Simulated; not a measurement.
Results of PBEsol (plane waves, PAW) for rock-salt KBr.

Total energies, extrapolated to zero smearing (they compare only within this program, potentials and cutoff; free atoms with spin allowed, lowest state found):

```json
[
 {"system": "rock-salt KBr, relaxed", "energy (eV/atom)": "-2127.9926"},
 {"system": "free K atom", "energy (eV/atom)": "-1515.0971"},
 {"system": "free Br atom", "energy (eV/atom)": "-2734.8556"}
]
```

Question: Work out the cohesive energy per atom.

Answer: E_coh = [1 × (-1515.0971) + 1 × (-2734.8556)]/2 − (-2127.9926) = 3.02 eV/atom. The reference value is 3.10 eV/atom (measured, zero-point energy (Debye) added; as tabulated in Doll and Stoll (1998), arXiv:cond-mat/9801031), not set against a level without spin–orbit coupling.

Spin–orbit coupling is left out; its size isn't shown.

The PAW data were made under PBE.

The program is a code for electronic structure.
